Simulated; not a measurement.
Sb$_{2}$Se$_{3}$ in space group Pnma (No. 62; Pearson symbol oP20), r²SCAN in a plane-wave PAW code, all energies at zero smearing, with the estimated change up to a 700 eV cutoff added, with one set of potentials and settings (totals compare only within such a set). Cell of 20 atoms (8 Sb, 12 Se): -117736.264 eV.

```
element              reference phase  E (eV/atom)
-------  ---------------------------  -----------
Sb         R-3m, 2 atoms in the cell   -6499.1272
Se       P3_121, 3 atoms in the cell   -5478.1269
```

Formation energy per atom, worked out: (-117736.264 − 8×(-6499.1272) − 12×(-5478.1269))/20 = -0.286 eV/atom (-28 kJ per mol of atoms), at 0 K, without zero-point energy or fitted corrections.

Measured, for comparison: ΔH_f (eV/atom) -0.26 [room temperature; 298 K; as given in Amanda Wang, Ryan Kingsbury, Matthew McDermott et al., Scientific Reports (2021), doi:10.1038/s41598-021-94550-5] against -0.29. The calculation is for a static lattice.

The r²SCAN relaxation kept the symmetry of its start. A crystal of weakly bound chains computed without a dispersion correction: the cell and the soft elastic constants depend strongly on that. The references are the lowest solids computed at this level, not always the standard phases. Spin–orbit coupling is left out wherever it is not named.

Potentials: the later of the program's two PAW sets.
